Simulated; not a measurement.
MgTe (zinc blende): values from a third-order Birch-Murnaghan fit to a volume scan beside measured ones. Computed values: PBE (plane waves to 420 eV, PAW, scalar-relativistic). MgTe was relaxed with its symmetry unable to fall. Spin-orbit coupling is left out, though Te is heavy. The measured ambient cells of MgTe at hand have space group No. 186 (wurtzite); the measured zinc-blende value below comes from epitaxial layers.

```csv
quantity,reference,kind,PBE,difference
Lattice constant a (Å),6.42,"measured, room temperature or unstated; from epitaxial CdTe/MgTe superlattices",6.509,+1.4 %
```

References as given in: M J Lucero, T M Henderson, G E Scuseria, Journal of Physics Condensed Matter (2012), arXiv:1111.4515. Values not taken to low temperature hold thermal and zero-point shifts that a static calculation lacks, so small differences there are no errors of the method.

(Under strain, the slope of the energy per volume gives the stress and its curvature an elastic modulus.)
